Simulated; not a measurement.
In DFT-PBE with PAW potentials, MgSe in the rock salt structure (Fm-3m) relaxes to a = 5.508 Å. Mg has 6 nearest neighbours from 2.75 Å (octahedral); Se has 6 nearest neighbours from 2.75 Å (octahedral). Against the elements it lies at -1.24 eV/atom, with no fitted shifts.

It is gapped at this level: 1.77 eV (indirect). The valence maximum lies at Γ and the conduction minimum at X (3 equivalent valleys). Electrons at the band edge weigh 0.24, 0.24, 0.48 mₑ (principal values).

The bulk modulus is 60.6 GPa.

Measured, for comparison: a (Å) 5.460 [room temperature; as given in M J Lucero, T M Henderson, G E Scuseria, Journal of Physics Condensed Matter (2012), arXiv:1111.4515] against 5.508; ΔH_f (eV/atom) -1.52 [room temperature; 298 K; as given in Yubo Zhang, Daniil A. Kitchaev, Julia Yang et al., npj Computational Materials (2018), doi:10.1038/s41524-018-0065-z] against -1.24. The calculation is for a static lattice.

The PBE relaxation kept the symmetry of its start. The volume moved by -28 % from the start of the relaxation. The references are the lowest solids computed at this level, not always the standard phases. Scalar-relativistic: spin–orbit coupling is off unless named, which matters more the heavier the elements.

Potentials: the later of the program's two PAW sets.
